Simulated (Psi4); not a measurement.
**HNO (nitroxyl): a chain of runs**

We compute a structure relaxation (singlet HNO, SVWN-RPA/def2-SVP), then a single-point energy (doublet HNO+, USVWN-RPA/def2-SVP), then a structure relaxation (doublet HNO+, USVWN-RPA/def2-SVP), then a single-point energy (singlet HNO, SVWN-RPA/def2-SVP) of HNO. 

The calculation is run with Psi4 1.11.

**The experiment to reproduce.**

NIST CCCBDB quotes, for the gas: dipole moment 1.67 D.

The results are compared with them further down.

## Step 1: Starting point

HNO: 3 atoms, total charge 0, spin state singlet. SMILES: `N=O`. The shape is that of a GFN2-xTB optimisation. The run starts from this shape.

Bond lengths: N1–O2 1.201 Å, N1–H3 1.062 Å. Angles: O2–N1–H3 112.4°.

## Step 2: A geometry optimisation at SVWN-RPA/def2-SVP (density fitting) (run 1)

input.inp reads:

```
memory 1.6 GB

molecule molecule1 {
  0 1
  N
  O 1 1.20129
  H 1 1.06208 2 112.39593
  symmetry c1
}

set {
  basis def2-SVP
}

optimize('svwn')
print_variables()
```

Started as:

```
$ psi4 -i input.inp -o input.out -n 1
```

input.out:

```text
[...]
  Running in c1 symmetry.
[...]
  Nuclear repulsion =   30.405118057875320
[...]
  Multiplicity = 1
[...]
  Nalpha       = 8
  Nbeta        = 8
[...]
    Number of basis functions: 33
[...]
   @DF-RKS iter   1:  -129.64134861787954   -1.56401e-01   1.10445e-02 DIIS/ADIIS
[...]
   @DF-RKS iter   7:  -129.70495796340717   -1.98952e-13   1.25798e-09 DIIS
[...]
    Orbital Energies [Eh]
    ---------------------
    Doubly Occupied:
       1A    -18.702564     2A    -13.998748     3A     -1.099262
       4A     -0.649347     5A     -0.491992     6A     -0.456478
       7A     -0.413386     8A     -0.204454
[...]
  @DF-RKS Final Energy:  -129.70495796340717
   => Energetics <=
    Nuclear Repulsion Energy =             30.5065312583952988
    One-Electron Energy =                -238.0222889655917129
    Two-Electron Energy =                  92.8709344402224133
    DFT Exchange-Correlation Energy =     -15.0601346964331544
    Empirical Dispersion Energy =           0.0000000000000000
    VV10 Nonlocal Energy =                  0.0000000000000000
    Total Energy =                       -129.7049579634071677
[...]
  -Total Gradient:
     Atom            X                  Y                   Z
    ------   -----------------  -----------------  -----------------
       1       -0.000042440263     0.000032505547    -0.000000000000
       2        0.000020743603    -0.000015374527     0.000000000000
       3        0.000030117951    -0.000006227109     0.000000000000
[...]
```

Standard output:

```text
Optimizer: Optimization complete!
```

It took 3.9 s on 1 thread of Intel Xeon 6975P-C (Granite Rapids), shared host; peak memory 0.24 GiB.

Steps, from the record of the run:

| step | energy from the first frame kept (eV) | largest force (eV/Å) |
| --- | --- | --- |
| 0 | 0.0000 | 1.5044 |
| 1 | -0.0146 | 0.5109 |
| 2 | -0.0299 | 0.2052 |
| 3 | -0.0304 | 0.0366 |
| 4 | -0.0304 | 0.0027 |

After the run. Bond lengths: N1–O2 1.192 Å, N1–H3 1.095 Å. Angles: O2–N1–H3 109.3°.

## Step 3: The doublet cation: a single-point energy at USVWN-RPA/def2-SVP (density fitting) (run 2)

hno.xyz reads:

```xyz
3
HNO
N     -0.273363     0.299200    -0.113149
O      0.763344     0.419107     0.463436
H     -0.445354    -0.759841    -0.330967
```

run.py reads:

```python
import psi4

psi4.set_memory('1600 MB')
psi4.set_num_threads(1)
psi4.set_output_file('run.log', False)

with open('hno.xyz') as f:
    atoms = ''.join(f.readlines()[2:])
molecule = psi4.geometry('1 2\n' + atoms + '')

psi4.set_options({
    'basis': 'def2-SVP',
    'reference': 'uks',
})

energy_value = psi4.energy('svwn')
print('E =', round(energy_value, 9))
for k, v in sorted(psi4.core.scalar_variables().items()):
    print(f'{k:45s} {v:18.10f}')
```

Started as:

```
$ python run.py
```

run.log:

```text
[...]
  Running in cs symmetry.
[...]
  Nuclear repulsion =   30.506524075691313
[...]
  Multiplicity = 2
[...]
  Nalpha       = 8
  Nbeta        = 7
[...]
    Number of basis functions: 33
[...]
   @DF-UKS iter   1:  -129.30223859691628    1.92209e-01   5.17697e-03 ADIIS/DIIS
[...]
   @DF-UKS iter   9:  -129.30951077064103   -2.77441e-09   3.92407e-07 DIIS
[...]
   @S^2 Observed:                7.509460552E-01
[...]
  @DF-UKS Final Energy:  -129.30951077064103
   => Energetics <=
    Nuclear Repulsion Energy =             30.5065240756913134
    One-Electron Energy =                -231.4434641596217830
    Two-Electron Energy =                  86.2414685009074162
    DFT Exchange-Correlation Energy =     -14.6140391876179780
    Empirical Dispersion Energy =           0.0000000000000000
    VV10 Nonlocal Energy =                  0.0000000000000000
    Total Energy =                       -129.3095107706410261
[...]
 Multipole Moments:
 ------------------------------------------------------------------------------------
     Multipole            Electronic (a.u.)      Nuclear  (a.u.)        Total (a.u.)
 ------------------------------------------------------------------------------------
 L = 1.  Multiply by 2.5417464519 to convert [e a0] to [Debye]
 Dipole X            :          0.1115612           -0.8004338           -0.6888726
 Dipole Y            :          0.1640493           -1.0234322           -0.8593829
 Dipole Z            :          0.0000000            0.0000000            0.0000000
 Magnitude           :                                                    1.1014012
[...]
```

The script printed:

```text
E = -129.309510771
CURRENT ENERGY                                   -129.3095107706
CURRENT REFERENCE ENERGY                         -129.3095107706
DD SOLVATION ENERGY                                 0.0000000000
DFT FUNCTIONAL TOTAL ENERGY                      -129.3095107706
DFT TOTAL ENERGY                                 -129.3095107706
DFT VV10 ENERGY                                     0.0000000000
DFT XC ENERGY                                     -14.6140391876
GRID ELECTRONS ALPHA                                7.9999996799
GRID ELECTRONS BETA                                 6.9999999569
GRID ELECTRONS TOTAL                               14.9999996368
NUCLEAR REPULSION ENERGY                           30.5065240757
ONE-ELECTRON ENERGY                              -231.4434641596
PCM POLARIZATION ENERGY                             0.0000000000
PE ENERGY                                           0.0000000000
SCF ITERATION ENERGY                             -129.3095107706
SCF ITERATIONS                                      9.0000000000
SCF TOTAL ENERGY                                 -129.3095107706
TWO-ELECTRON ENERGY                                86.2414685009
XC GRID RADIAL POINTS                              75.0000000000
XC GRID SPHERICAL POINTS                          302.0000000000
XC GRID TOTAL POINTS                            65522.0000000000
```

Run time: 1.6 s. Hardware: 1 thread of Intel Xeon 6975P-C (Granite Rapids), shared host; peak memory 0.21 GiB.

## Step 4: The doublet cation: a structure relaxation at USVWN-RPA/def2-SVP (density fitting) (run 3)

hno.inp reads:

```
memory 1.6 GB

molecule m {
  1 2
  N     -0.51658120     0.56540606    -0.21382062
  O      1.44251110     0.79199745     0.87576712
  H     -0.84159709    -1.43589139    -0.62543699
  units au
  symmetry c1
}

set basis def2-SVP
set reference uks

e_tot, wfn = optimize("svwn", return_wfn=True)
```

Started as:

```
$ psi4 hno.inp hno.out -n 1
```

hno.out:

```text
[...]
  Running in c1 symmetry.
[...]
  Nuclear repulsion =   30.506524074771686
[...]
  Multiplicity = 2
[...]
  Nalpha       = 8
  Nbeta        = 7
[...]
    Number of basis functions: 33
[...]
   @DF-UKS iter   1:  -129.30223859723975    1.92209e-01   4.02110e-03 DIIS/ADIIS
[...]
   @DF-UKS iter   7:  -129.32208848377613   -1.98952e-13   2.66984e-09 DIIS
[...]
   @S^2 Observed:                7.506715849E-01
[...]
  @DF-UKS Final Energy:  -129.32208848377613
   => Energetics <=
    Nuclear Repulsion Energy =             31.8319876472793730
    One-Electron Energy =                -233.9743497101013361
    Two-Electron Energy =                  87.4961756031846818
    DFT Exchange-Correlation Energy =     -14.6759020241388356
    Empirical Dispersion Energy =           0.0000000000000000
    VV10 Nonlocal Energy =                  0.0000000000000000
    Total Energy =                       -129.3220884837761275
[...]
  -Total Gradient:
     Atom            X                  Y                   Z
    ------   -----------------  -----------------  -----------------
       1        0.000009064902     0.000002836424    -0.000000000000
       2       -0.000025334108     0.000015201847     0.000000000000
       3        0.000004353992    -0.000004983733     0.000000000000
[...]
    Final optimized geometry and variables:
    Molecular point group: c1
    Full point group: Cs
    Geometry (in Bohr), charge = 1, multiplicity = 2:
    N           -1.044415701758    -0.181397654746    -0.000000000000
    O            1.030152672275     0.291175368473     0.000000000000
    H           -1.837792886490    -2.100761845264     0.000000000000
    Psi4 run time: 0:00:05.44
[...]
```

The script printed:

```text
Optimizer: Optimization complete!
```

Wall time 6.3 s (1 thread of Intel Xeon 6975P-C (Granite Rapids), shared host); peak memory 0.24 GiB.

Steps, from the record of the run:

```
step  energy from the first frame kept (eV)  largest force (eV/Å)
   0                                 0.0000                6.5038
   1                                -0.3187                1.8126
   2                                -0.3405                0.6677
   3                                -0.3421                0.2212
   4                                -0.3422                0.0672
   5                                -0.3423                0.0197
   6                                -0.3423                0.0015
```

After the run. Bond lengths: N1–O2 1.126 Å, N1–H3 1.099 Å. Angles: O2–N1–H3 125.3°.

## Step 5: A single-point energy at SVWN-RPA/def2-SVP (density fitting) (run 4)

hno.dat reads:

```
memory 1600 mb

molecule molecule1 {
  0 1
  N
  O 1 1.125937
  H 1 1.099035 2 125.29051
  units angstrom
  symmetry c1
}


e_tot, wfn = energy("svwn/def2-SVP", return_wfn=True)
```

Started as:

```
$ psi4 hno.dat hno.out -n 1
```

hno.out:

```text
[...]
  Running in c1 symmetry.
[...]
  Nuclear repulsion =   31.831981578482328
[...]
  Multiplicity = 1
[...]
  Nalpha       = 8
  Nbeta        = 8
[...]
    Number of basis functions: 33
[...]
   @DF-RKS iter   1:  -129.61027588420495    5.99525e-03   1.22105e-02 ADIIS/DIIS
[...]
   @DF-RKS iter   8:  -129.68753640327478   -7.53468e-09   8.36019e-07 DIIS
[...]
    Orbital Energies [Eh]
    ---------------------
    Doubly Occupied:
       1A    -18.707871     2A    -13.989611     3A     -1.145318
       4A     -0.647780     5A     -0.503758     6A     -0.481980
       7A     -0.433368     8A     -0.177455
[...]
  @DF-RKS Final Energy:  -129.68753640327478
   => Energetics <=
    Nuclear Repulsion Energy =             31.8319815784823277
    One-Electron Energy =                -240.4598886971704417
    Two-Electron Energy =                  94.0541893450093482
    DFT Exchange-Correlation Energy =     -15.1138186295960022
    Empirical Dispersion Energy =           0.0000000000000000
    VV10 Nonlocal Energy =                  0.0000000000000000
    Total Energy =                       -129.6875364032747768
[...]
 Multipole Moments:
 ------------------------------------------------------------------------------------
     Multipole            Electronic (a.u.)      Nuclear  (a.u.)        Total (a.u.)
 ------------------------------------------------------------------------------------
 L = 1.  Multiply by 2.5417464519 to convert [e a0] to [Debye]
 Dipole X            :          0.3491301           -0.8135840           -0.4644539
 Dipole Y            :         -0.8274460            1.1160562            0.2886103
 Dipole Z            :         -0.0000000            0.0000000           -0.0000000
 Magnitude           :                                                    0.5468211
[...]
```

It took 1.5 s on 1 thread of Intel Xeon 6975P-C (Granite Rapids), shared host; peak memory 0.21 GiB.

## Step 6: Summary of results

| quantity | value |
| --- | --- |
| run 1, SVWN-RPA/def2-SVP: total energy at the end | -129.70496 Eh |
| run 1, SVWN-RPA/def2-SVP: dipole moment | 1.57 D |
| run 1, SVWN-RPA/def2-SVP: HOMO energy | -5.56 eV |
| run 1, SVWN-RPA/def2-SVP: LUMO energy | -4.68 eV |
| run 1, SVWN-RPA/def2-SVP: HOMO–LUMO gap | 0.89 eV |
| doublet cation, run 2: total energy | -129.30951 Eh |
| doublet cation, run 2: HOMO energy (highest over α and β) | -17.48 eV |
| doublet cation, run 2: LUMO energy (lowest over α and β) | -16.05 eV |
| doublet cation, run 2: ⟨S²⟩ | 0.751 |
| doublet cation, run 3: total energy at the end | -129.32209 Eh |
| doublet cation, run 3: HOMO energy (highest over α and β) | -16.60 eV |
| doublet cation, run 3: LUMO energy (lowest over α and β) | -15.18 eV |
| doublet cation, run 3: ⟨S²⟩ | 0.751 |
| run 4, SVWN-RPA/def2-SVP: total energy | -129.68754 Eh |
| run 4, SVWN-RPA/def2-SVP: dipole moment | 1.39 D |
| run 4, SVWN-RPA/def2-SVP: HOMO energy | -4.83 eV |
| run 4, SVWN-RPA/def2-SVP: LUMO energy | -4.16 eV |
| run 4, SVWN-RPA/def2-SVP: HOMO–LUMO gap | 0.67 eV |
| adiabatic ionisation energy (to the doublet cation, no zero-point term) | 10.418 eV |

**Reading.** The adiabatic ionisation energy (to the doublet cation, no zero-point term) is 10.42 eV (240 kcal/mol). The optimisation (run 1, SVWN-RPA/def2-SVP) took 5 steps and changed the energy by -0.030 eV. At SVWN-RPA/def2-SVP: Experiment gives 1.67 D for the dipole moment (NIST CCCBDB), so the computed value is 0.10 D (6 %) too low. The optimisation (doublet cation, run 3) took 7 steps and changed the energy by -0.342 eV.
